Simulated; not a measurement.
Total density of states per atom from LDA in a plane-wave PAW code, in 0.25 eV bins, energy from the Fermi level:

(E (eV), states/eV/atom): (-7.85, 0.46); (-7.60, 0.18); (-7.35, 0.11); (-7.10, 0.07); (-6.85, 0.04); (-6.60, 0.02); (-6.35, 0.00); (-6.10, 0.00); (-5.85, 0.00); (-5.60, 0.00); (-5.35, 0.03); (-5.10, 0.15); (-4.85, 0.23); (-4.60, 0.31); (-4.35, 0.39); (-4.10, 0.46); (-3.85, 0.56); (-3.60, 0.73); (-3.35, 0.86); (-3.10, 0.85); (-2.85, 0.86); (-2.60, 0.88); (-2.35, 0.90); (-2.10, 0.92); (-1.85, 0.89); (-1.60, 0.61); (-1.35, 0.49); (-1.10, 0.84); (-0.85, 0.67); (-0.60, 0.33); (-0.35, 0.05); (-0.10, 0.00); (0.15, 0.01); (0.40, 0.05); (0.65, 0.13); (0.90, 0.26); (1.15, 0.41); (1.40, 0.52); (1.65, 0.65); (1.90, 0.66); (2.15, 0.64); (2.40, 0.59); (2.65, 0.59); (2.90, 0.58); (3.15, 0.60); (3.40, 0.67); (3.65, 0.93); (3.90, 0.92); (4.15, 1.38); (4.40, 0.82); (4.65, 0.52)

Task: Which compound is it?
A. PbSe, rock salt
B. TiC, rock salt
C. Sn, β-Sn type
D. Mo, bcc (W type)

Result: A, PbSe, rock salt. Within 0.5 eV of the Fermi level: Se 4p 41 %, Pb 6p 35 %, Pb 6s 14 %, Se 4s 7 %. Projections are on Löwdin-orthogonalised atomic valence shells; empty p or d shells of many metals are not among them.

Space group Fm-3m (rock salt). Symmetry was held in the LDA relaxation; of distortions, only those at the zone centre were tested. The measured gap is 0.27 eV (compiled measured gap; kind and temperature not stated; temperature not stated; as given in Manish Kothakonda, Aaron D. Kaplan, Eric B. Isaacs et al., ACS Materials Au (2022), arXiv:2208.02841), which this level misses. Scalar-relativistic: spin–orbit coupling is off unless named, which matters more the heavier the elements.

Potentials: the later of the program's two PAW sets.
